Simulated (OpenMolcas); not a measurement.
# BLYP/aug-cc-pVDZ run of SiH3Cl (SMILES [SiH3]Cl)

Wanted: energy and gradient of SiH3Cl. 

The results are computed with OpenMolcas 26.06.

**What was measured.**

NIST CCCBDB quotes, for the gas: dipole moment 1.31 D.

How close the calculation comes is told below.

## (1) The structure to begin with

SiH3Cl has 5 atoms, charge 0, and is taken as a singlet. As SMILES, `[SiH3]Cl`. The coordinates come from a PBE0-D4/def2-TZVP relaxation.

Bond lengths: Si1–Cl2 2.054 Å, Si1–H3 1.481 Å, Si1–H4 1.481 Å, Si1–H5 1.481 Å. Angles: Cl2–Si1–H3 108.5°, Cl2–Si1–H4 108.5°, Cl2–Si1–H5 108.5°, H3–Si1–H4 110.4°, H3–Si1–H5 110.4°, H4–Si1–H5 110.4°.

## (2) Energy and gradient at BLYP/aug-cc-pVDZ

The input, job.inp:

```
>>> EXPORT MOLCAS_PRINT=2

&GATEWAY
 BasLib=$CurrDir
 Coord
 5
 bohr
 Si    -0.21164933     0.03514891    -0.05839254
 Cl     3.47388353    -0.97037436     0.62342065
 H     -1.79694057    -0.92275327     2.03920346
 H     -1.01043656    -1.10681259    -2.48480088
 H     -0.36055974     2.82589645    -0.19785433
 Basis=aug-cc-pVDZ
 Group=NoSym

&SEWARD
 GridInput
 Grid=UltraFine
 End of Grid

&SCF
 KSDFT=BLYP
 Thresholds=1e-10 1e-07 1e-07 1e-05
 PrOrbitals=1 1

&ALASKA
```

The basis set aug-cc-pVDZ is read from a file made from the Basis Set Exchange's data (not shown).

Command:

```
export MOLCAS_MEM=1860
pymolcas job.inp > job.log
```

Standard output:

```text
--- Start Module: gateway ---
[...]
--- Stop Module: gateway /rc=_RC_ALL_IS_WELL_ ---
[...]
      Basis functions           81
[...]
--- Start Module: scf ---
[...]
       Convergence after  12 Iterations
[...]
::    Total KS-DFT energy                            -751.5139281719
[...]
      Total spin, S                                     0.0000000000
[...]
      Total electronic charge=   34.000000
      Total            charge=   -0.000000
[...]
      Dipole Moment (debye):
      Origin of the operator (angstrom)=    0.9013   -0.2579    0.1566
                   X= -1.2378E+00               Y=  3.3781E-01               Z= -2.2917E-01           Total=  1.3034E+00
      Quadrupole Moment (debye*angstrom):
[...]
--- Stop Module: scf /rc=_RC_ALL_IS_WELL_ ---
[...]
--- Start Module: alaska ---
[...]
 *              Molecular gradients               *
 **************************************************
  Irreducible representation: a
 ------------------------------------------------------------------------------------------
                              X                       Y                       Z
 ------------------------------------------------------------------------------------------
  SI1               1.65142306195403E-02   -4.49534558482068E-03    3.01923899777412E-03
  CL2              -2.19962887847380E-02    5.99960801205768E-03   -4.06652711734168E-03
  H3                3.39149898109614E-03    2.01401541944546E-03   -4.42655860461283E-03
  H4                1.73629297697753E-03    2.41742067768591E-03    5.16827240348050E-03
  H5                3.54266206978648E-04   -5.93569852437792E-03    3.05574320709878E-04
 ------------------------------------------------------------------------------------------
--- Stop Module: alaska /rc=_RC_ALL_IS_WELL_ ---
[...]
```

Run time: 19 s. Hardware: 1 thread of Intel Xeon Platinum 8488C (Sapphire Rapids), shared host; peak memory 0.45 GiB.

## (3) Results

Level: BLYP/aug-cc-pVDZ.

| quantity | value |
| --- | --- |
| total energy | -751.51393 Eh |
| dipole moment | 1.30 D |
| HOMO energy | -7.53 eV |
| LUMO energy | -1.10 eV |
| HOMO–LUMO gap | 6.42 eV |
| largest force on an atom | 1.191 eV/Å |

Mulliken charges run from -0.81 on Si1 to +0.37 on H4; in a basis this large or diffuse they mean little. The largest force is 1.19 eV/Å: the shape isn't a stationary point for this species at this level. Experiment gives 1.31 D for the dipole moment (NIST CCCBDB), so the computed value is within 0.01 D.
